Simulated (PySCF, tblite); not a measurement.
# CH3Cl: changes of charge, part 4 of 4

tblite 0.8.0 and PySCF 2.14.0. Atoms count from 0.

## 37. Single point (CH3Cl+ (quartet)): wB97X-D3(BJ)/def2-SVP

Geometry: PBE0-D3(BJ)/def2-SVP, that of another charge or spin state.

The job: settings as JSON, then the geometry in Å.

```
{"job": {"kind": "sp", "xc": "wB97X", "basis": "def2-SVP", "d3": "d3bj", "grid": 2}, "charge": 1, "multiplicity": 4}
C     -0.135067    -0.007836    -0.010637
Cl     1.635993     0.107458     0.036092
H     -0.431346    -0.657895    -0.843278
H     -0.492714    -0.430156     0.936672
H     -0.556491     0.995002    -0.153420
```

Standard output:

```text
coarse grid: 4576 points
cycle   1  E = -499.1623853655  dE =  7.096e-01  |g| = 2.208e-01  |ddm| = 3.940e+00
cycle   2  E = -499.1967239554  dE = -3.434e-02  |g| = 1.463e-01  |ddm| = 1.666e+00
cycle   3  E = -499.2074761420  dE = -1.075e-02  |g| = 3.714e-02  |ddm| = 2.231e-01
cycle   4  E = -499.2095756659  dE = -2.100e-03  |g| = 2.904e-02  |ddm| = 2.366e-01
cycle   5  E = -499.2104137759  dE = -8.381e-04  |g| = 9.090e-03  |ddm| = 1.343e-01
cycle   6  E = -499.2106973159  dE = -2.835e-04  |g| = 3.289e-03  |ddm| = 1.215e-01
cycle   7  E = -499.2107196324  dE = -2.232e-05  |g| = 5.426e-04  |ddm| = 3.226e-02
cycle   8  E = -499.2107202780  dE = -6.456e-07  |g| = 1.098e-04  |ddm| = 3.376e-03
final grid: 39072 points
cycle   9  E = -499.2604134972  dE = -7.640e-06  |g| = 9.869e-04  |ddm| = 6.868e-03
cycle  10  E = -499.2604142805  dE = -7.833e-07  |g| = 5.499e-04  |ddm| = 4.566e-03
cycle  11  E = -499.2604144492  dE = -1.687e-07  |g| = 1.532e-04  |ddm| = 9.466e-04
cycle  12  E = -499.2604144970  dE = -4.785e-08  |g| = 1.255e-04  |ddm| = 6.986e-04
cycle  13  E = -499.2604145083  dE = -1.125e-08  |g| = 2.913e-05  |ddm| = 2.611e-04
cycle  14  E = -499.2604145101  dE = -1.849e-09  |g| = 1.344e-05  |ddm| = 1.344e-04
converged SCF energy = -499.2604145101
```

It took 0.9 s on 1 thread of Intel Xeon Platinum 8488C, shared host.

Energy -499.260415 Eh. This run belongs to a set with a faulty input, which the set's summary names.

## 38. Single point (CH3Cl): wB97X-D3(BJ)/def2-SVP

Geometry: PBE0-D3(BJ)/def2-SVP, that of another charge or spin state.

The job: settings as JSON, then the geometry in Å.

```
{"job": {"kind": "sp", "xc": "wB97X", "basis": "def2-SVP", "d3": "d3bj", "grid": 2}, "charge": 0, "multiplicity": 1}
C     -0.123347    -0.050332    -0.024170
Cl     1.498801     0.407677    -0.379170
H     -0.414879    -0.915517    -0.647816
H     -0.056462    -0.451875     1.031355
H     -0.785644     0.828899    -0.019992
```

Standard output:

```text
coarse grid: 4576 points
cycle   1  E = -499.8851778038  dE =  3.212e-02  |g| = 2.649e-01  |ddm| = 1.947e+00
cycle   2  E = -499.8969767799  dE = -1.180e-02  |g| = 2.037e-01  |ddm| = 4.900e-01
cycle   3  E = -499.9069936811  dE = -1.002e-02  |g| = 1.665e-02  |ddm| = 1.849e-01
cycle   4  E = -499.9070935921  dE = -9.991e-05  |g| = 5.562e-03  |ddm| = 2.336e-02
cycle   5  E = -499.9071047484  dE = -1.116e-05  |g| = 9.334e-04  |ddm| = 9.099e-03
cycle   6  E = -499.9071052701  dE = -5.217e-07  |g| = 2.361e-04  |ddm| = 2.442e-03
final grid: 39072 points
cycle   7  E = -499.9569484223  dE = -5.235e-06  |g| = 1.637e-03  |ddm| = 7.476e-03
cycle   8  E = -499.9569488954  dE = -4.731e-07  |g| = 7.448e-04  |ddm| = 2.857e-03
cycle   9  E = -499.9569490156  dE = -1.202e-07  |g| = 7.219e-05  |ddm| = 8.562e-04
cycle  10  E = -499.9569490168  dE = -1.228e-09  |g| = 3.507e-05  |ddm| = 9.322e-05
converged SCF energy = -499.9569490168
```

It took 0.45 s on 1 thread of Intel Xeon Platinum 8488C, shared host.

Energy -499.956949 Eh. This run belongs to a set with a faulty input, which the set's summary names.

## 39. Single point (CH3Cl+ (quartet)): wB97X-D3(BJ)/def2-SVP

Geometry: PBE0-D3(BJ)/def2-SVP, that of another charge or spin state.

The job: settings as JSON, then the geometry in Å.

```
{"job": {"kind": "sp", "xc": "wB97X", "basis": "def2-SVP", "d3": "d3bj", "grid": 2}, "charge": 1, "multiplicity": 4}
C     -0.123347    -0.050332    -0.024170
Cl     1.498801     0.407677    -0.379170
H     -0.414879    -0.915517    -0.647816
H     -0.056462    -0.451875     1.031355
H     -0.785644     0.828899    -0.019992
```

Standard output:

```text
coarse grid: 4576 points
cycle   1  E = -499.1332406973  dE =  7.841e-01  |g| = 2.413e-01  |ddm| = 5.228e+00
cycle   2  E = -499.1735078841  dE = -4.027e-02  |g| = 1.751e-01  |ddm| = 2.507e+00
cycle   3  E = -499.1892823168  dE = -1.577e-02  |g| = 3.890e-02  |ddm| = 2.981e-01
cycle   4  E = -499.1923579130  dE = -3.076e-03  |g| = 3.255e-02  |ddm| = 3.804e-01
cycle   5  E = -499.1937587225  dE = -1.401e-03  |g| = 1.162e-02  |ddm| = 2.448e-01
cycle   6  E = -499.1943832110  dE = -6.245e-04  |g| = 3.931e-03  |ddm| = 2.605e-01
cycle   7  E = -499.1944368092  dE = -5.360e-05  |g| = 1.271e-03  |ddm| = 7.133e-02
cycle   8  E = -499.1944424775  dE = -5.668e-06  |g| = 6.213e-04  |ddm| = 1.545e-02
final grid: 39072 points
cycle   9  E = -499.2445577086  dE = -8.029e-06  |g| = 9.971e-04  |ddm| = 7.791e-03
cycle  10  E = -499.2445591519  dE = -1.443e-06  |g| = 7.273e-04  |ddm| = 5.028e-03
cycle  11  E = -499.2445596561  dE = -5.042e-07  |g| = 3.328e-04  |ddm| = 1.313e-03
cycle  12  E = -499.2445601665  dE = -5.105e-07  |g| = 2.698e-04  |ddm| = 1.491e-03
cycle  13  E = -499.2445604280  dE = -2.615e-07  |g| = 1.403e-04  |ddm| = 1.137e-03
cycle  14  E = -499.2445606089  dE = -1.808e-07  |g| = 6.434e-05  |ddm| = 1.038e-03
cycle  15  E = -499.2445606419  dE = -3.305e-08  |g| = 2.214e-05  |ddm| = 4.835e-04
cycle  16  E = -499.2445606444  dE = -2.481e-09  |g| = 6.783e-06  |ddm| = 1.548e-04
converged SCF energy = -499.2445606444
```

Run time: 1.1 s. Hardware: 1 thread of Intel Xeon Platinum 8488C, shared host.

Energy -499.244561 Eh. This run belongs to a set with a faulty input, which the set's summary names.

## 40. Changes of charge: wB97X-D3(BJ)/def2-SVP

This step combines the energies above: geometries from PBE0-D3(BJ)/def2-SVP, zero-point and thermal terms from PBE0-D3(BJ)/def2-SVP.

The job: settings as JSON, then the geometry in Å.

```
{"job": {"kind": "rx", "dirs": [1], "geom": {"xc": "PBE0", "basis": "def2-SVP", "d3": "d3bj", "grid": 1}, "hess": 1, "level": {"xc": "wB97X", "basis": "def2-SVP", "d3": "d3bj"}}, "charge": 0, "multiplicity": 1}
C     -0.135067    -0.007836    -0.010637
Cl     1.635993     0.107458     0.036092
H     -0.431346    -0.657895    -0.843278
H     -0.492714    -0.430156     0.936672
H     -0.556491     0.995002    -0.153420
```

Output (the driver's rows laid out field by field):

```text
ionisation and electron attachment, wB97X-D3(BJ)/def2-SVP // PBE0-D3(BJ)/def2-SVP

row 1
  change                  oxidation
  charge                  1
  multiplicity            2
  vertical_ev             19.0928
  vertical_s2             3.755
  formula                 CH3Cl
  smiles                  C[Cl+]
  kept                    yes
  pieces                  1
  point_group             Cs
  faults                  imaginary_mode relaxed_structure_higher_than_vertical
  adiabatic_electronic_ev 19.5242
  adiabatic_ev            19.3864
  free_energy_ev          19.3251
  s2                      3.755
  bonds_moved             0 1 1.775 1.723; 0 3 1.097 1.131; 0 2 1.097 1.106
  spin_on                 1 Cl 1.821; 0 C 0.906; 3 H 0.124; 2 H 0.08
  charge_moved            1 Cl 0.941; 0 C -0.3; 3 H 0.133; 2 H 0.116
  vertical_back_ev        19.3851
  relaxation_parent_ev    0.1392
  relaxation_ion_ev       -0.4314
  reorganisation_ev       -0.2922
```

It took 3 s on 1 thread of Intel Xeon Platinum 8488C, shared host.

**Diagnosis.** The input is at fault (one of the partners is given too high a spin), so its values are no properties of the molecule.

## 41. What came out

What follows sums up all 4 parts.

| quantity | value |
| --- | --- |
| strongest single infrared mode (GFN2-xTB) | 713 cm⁻¹, 23 km/mol |
| zero-point energy (GFN2-xTB) | 22.9 kcal/mol |
| point group | C3v |
| rotational constants (main isotopes) | 155.56, 13.36, 13.36 GHz |
| ionisation energy (wB97X-D3(BJ)/ma-def2-TZVP) | vertical 11.42 eV, adiabatic 11.21 eV |
| ionisation energy (r2SCAN-D3(BJ)/cc-pVDZ) | vertical 11.21 eV, adiabatic 10.98 eV |
| ionisation energy (B3LYP/ma-def2-TZVP) | vertical 11.27 eV, adiabatic 11.07 eV |
| runs | 1 failed, 1 ended on unsound input |

In words: All 9 modes are real, so the xTB geometry is a minimum. The strongest single mode, at 713 cm⁻¹, moves mainly C0. GFN2-xTB is a fitted tight-binding method: band positions and strengths are rough. Its intensities can rank the bands wrongly. Relaxing lowered the energy by 0.009 eV in 2 steps; the close pair that moved most is C0–H4, from 1.086 to 1.097 Å (PBE0/def2-SVP). At wB97X-D3(BJ)/ma-def2-TZVP, relaxation with the zero-point term after oxidation moves the energy taken up from 11.42 eV (vertical) to 11.21 eV (adiabatic, with zero-point energy). The driver flags rows whose values are rough: an imaginary mode (oxidation).

A measured vertical value is 11.29 eV (NIST CCCBDB values in ase.data.cccbdb_ip). The calculated vertical value at wB97X-D3(BJ)/ma-def2-TZVP of 11.42 eV is off by +0.13 eV.

A measured adiabatic value is 11.26 eV (NIST CCCBDB values in ase.data.cccbdb_ip). The calculated adiabatic value at wB97X-D3(BJ)/ma-def2-TZVP of 11.21 eV is off by -0.05 eV.
